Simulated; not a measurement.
# AlH₃+ (doublet): from Hartree-Fock to the top rungs at angle H2–Al1–H3 = 103.0°, aug-cc-pVDZ, part 2 of 2

Gaussian basis; aug-cc-pVDZ, core rule «outside noble gas», up to 5 orbitals frozen. Earlier steps stand in the parts before.

**12. CASSCF and NEVPT2, 5 electrons in 7 orbitals**

The input, in.yaml:

```yaml
crystal:
  periodic: [false, false, false]
  atoms:
    - {symbol: Al, position_ang: [0.000000, 0.003240, 0.000000]}
    - {symbol: H, position_ang: [0.000000, 0.974601, -1.221167]}
    - {symbol: H, position_ang: [0.000000, 0.974600, 1.221167]}
    - {symbol: H, position_ang: [0.000000, -2.035932, 0.000000]}
basis:
  gaussian: {orbitals: aug-cc-pVDZ}
total_charge: 1
magnetization: {spin_polarized: false, initial_magnetization: 1}
correlation: {method: sc_nevpt2, electrons: outside_noble_gas, active_space: {window: {electrons: 5, orbitals: 7}, shells: [{species: Al, l: s, shell: 3}, {species: Al, l: p, shell: 3}, {species: H, l: s, shell: 1}]}}
```

On the command line:

```console
dft run in.yaml --threads 1 --pin off --events-out ev --progress --plain --max-ram 2393MiB
```

Output:

```text
Functional definition: HF
  name "HF"
  cite "Fock, Z. Phys. 61, 126 (1930) doi:10.1007/BF01340294"
  parent pbe
  exchange = exact_x
  correlation = 0
910 factors; integrals over basis functions are off by at most 2.2e-7 eV
mean field evaluation 1: about -6617.4163 eV, gradient 1.0e1 eV
mean field evaluation 2: about -6617.4157 eV, gradient 1.0e1 eV
mean field evaluation 4: about -6618.7836 eV, gradient 1.7e0 eV
mean field evaluation 8: about -6618.8139 eV, gradient 9.3e-5 eV
mean field evaluation 16: about -6617.7097 eV, gradient 8.5e-3 eV
mean field evaluation 32: about -6617.7097 eV, gradient 8.9e-6 eV
mean field -6618.81390764 eV, -243.2369247127 hartree, gradient 2.9e-6 eV, S^2 0.750000; 4 other end points of the search recorded, 0 dependent functions left out
reference -6618.81390764 eV, -243.2369247127 hartree; 8, 7 occupied and 46, 47 virtual orbitals, 910 factors
state -6620.10110952 eV, -243.2842285092 hartree
state -6620.10110952 eV, -243.2842285092 hartree; corrected -6620.75555692 eV, -243.3082790074 hartree
Total energy: -6620.75555692 eV, -243.3082790074 hartree
Checks for a lower state left out: starts, orbital_swaps
```

Wall time 2.7 s (1 thread of Arm Neoverse N1, shared host).

From the report: 196 determinants; active occupations 1.96, 1.94, 1.00, 0.05, 0.03, 0.01, 0.01.

**13. Full CI**

in.yaml: that of step 12 with these lines changed.

```diff
@@ -11,2 +11,2 @@
 magnetization: {spin_polarized: false, initial_magnetization: 1}
-correlation: {method: sc_nevpt2, electrons: outside_noble_gas, active_space: {window: {electrons: 5, orbitals: 7}, shells: [{species: Al, l: s, shell: 3}, {species: Al, l: p, shell: 3}, {species: H, l: s, shell: 1}]}}
+correlation: {method: fci, electrons: outside_noble_gas}
```

Same command.

Output (excerpt; [...] marks lines left out):

```text
Functional definition: HF
  name "HF"
  cite "Fock, Z. Phys. 61, 126 (1930) doi:10.1007/BF01340294"
  parent pbe
[...]
910 factors; integrals over basis functions are off by at most 2.2e-7 eV
[...]
mean field -6618.81390764 eV, -243.2369247127 hartree, gradient 2.9e-6 eV, S^2 0.750000; 4 other end points of the search recorded, 0 dependent functions left out
[...]
determinant -6618.81390764 eV, -243.2369247127 hartree, with singles and doubles -6620.97243513 eV, -243.3162491346 hartree
determinant -6617.70971335 eV, -243.1963463210 hartree, with singles and doubles -6620.50534007 eV, -243.2990837078 hartree
determinant -6618.81390764 eV, -243.2369247127 hartree, with singles and doubles -6620.96165069 eV, -243.3158528138 hartree
determinant -6617.70971335 eV, -243.1963463210 hartree, with singles and doubles -6620.46263001 eV, -243.2975141422 hartree
5 core orbitals not correlated: weight in the atoms' cores, before any rotation towards them, 1.000 or more for the frozen orbitals, at most 0.000 for the correlated occupied ones
reference -6618.81390764 eV, -243.2369247127 hartree; 3, 2 occupied and 46, 47 virtual orbitals, 910 factors
state -6621.00805610 eV, -243.3175581812 hartree
Total energy: -6621.00805610 eV, -243.3175581812 hartree
```

Run time: 2.2 min. Hardware: 1 thread of Arm Neoverse N1, shared host; peak memory 0.69 GiB.

From the report: 5,506,096 determinants, symmetry A1.

**14. Natural occupations**

Natural occupations of the FCI state about the gap (report; correlated orbitals 1 to 10): 1.941, 1.927, 1.003, 0.046, 0.028, 0.012, 0.012, 0.008, 0.006, 0.005. The count of effectively unpaired electrons, Σ n²(2 − n)², is 1.05; a single determinant of this spin has 1.

**15. Misses and costs**

The yardstick is full CI for this spin, exact in this basis with these frozen cores. Rows without a time come out of other runs: HF, MP2 and CCSD of CCSD(T), CCSDT of CCSDT(Q), CASSCF and MRCISD of the multireference runs. The times of RCCSD(T), UCCSD(T) include forces.

Differences are taken before rounding.

```
          method  energy from the lowest RHF (kcal/mol)  from FCI (kcal/mol)     time
             RHF                                   0.00               +50.60         
             UHF                                  -0.50               +50.10         
            RMP2                                 -36.17               +14.43         
            UMP2                                 -36.36               +14.24         
            CISD                                 -48.31                +2.29    2.4 s
           RCCSD                                 -49.53                +1.07         
           UCCSD                                 -49.54                +1.06         
        RCCSD(T)                                 -50.27                +0.33     13 s
        UCCSD(T)                                 -50.27                +0.33    8.5 s
         BCCD(T)                                 -50.26                +0.34     10 s
          RCCSDT                                 -50.59                +0.01         
          UCCSDT                                 -50.59                +0.01         
       RCCSDT(Q)                                 -50.60                 0.00     40 s
       UCCSDT(Q)                                 -50.60                 0.00     32 s
     CASSCF pair                                 -12.38               +38.22         
     NEVPT2 pair                                 -38.09               +12.51    3.4 s
     MRCISD pair                                 -49.02                +1.58         
   MRCISD+Q pair                                 -50.87                -0.27    3.8 s
  CASSCF valence                                 -29.68               +20.91         
  NEVPT2 valence                                 -44.78                +5.82    2.7 s
  MRCISD valence                                 -49.91                +0.69         
MRCISD+Q valence                                 -50.31                +0.29      4 s
             FCI                                 -50.60                    0  2.2 min
```

Among the levels timed on like hardware and quicker than the yardstick, those that no quicker one beats, quickest first: CISD (2.4 s, +2.29 kcal/mol); MRCISD+Q pair (3.8 s, -0.27 kcal/mol); UCCSDT(Q) (32 s, 0.00 kcal/mol); RCCSDT(Q) (40 s, 0.00 kcal/mol).

**16. Summary of results**

The summary covers parts 1 to 2.

| quantity | value |
| --- | --- |
| FCI below the RHF energy | -2.1942 eV |
| RMP2 from FCI | +14.43 kcal/mol |
| UMP2 from FCI | +14.24 kcal/mol |
| RCCSD from FCI | +1.07 kcal/mol |
| RCCSD(T) from FCI | +0.33 kcal/mol |
| UCCSD(T) from FCI | +0.33 kcal/mol |
| RCCSDT(Q) from FCI | 0.00 kcal/mol |
| UCCSDT(Q) from FCI | 0.00 kcal/mol |
| NEVPT2 pair from FCI | +12.51 kcal/mol |
| MRCISD+Q pair from FCI | -0.27 kcal/mol |
| NEVPT2 valence from FCI | +5.82 kcal/mol |
| levels within 1 kcal/mol (43 meV) | RCCSD(T), UCCSD(T), BCCD(T), RCCSDT, UCCSDT, RCCSDT(Q), UCCSDT(Q), MRCISD+Q pair, MRCISD valence, MRCISD+Q valence |
| T1 diagnostic | 0.032 |
| effectively unpaired electrons | 1.05 |

What this shows: RCCSD(T) lands +0.33 kcal/mol from the yardstick (0.7 % of the correlation energy). MRCISD+Q pair falls below full CI: the +Q correction isn't variational, and the cores differ from full CI's. One determinant dominates. Of the multireference levels listed MRCISD+Q pair comes nearest in total energy (-0.27 kcal/mol), which doesn't show that its space is the better one. These misses are within one basis, not against nature; the frozen cores of restricted and unrestricted runs differ, which can shift their rows.

RCCSDT(Q) reaches 0.00 kcal/mol from the reference in 40 s, where FCI took 2.2 min; the quickest level in the cost chart, CISD, takes 2.4 s and misses by 2.29 kcal/mol.
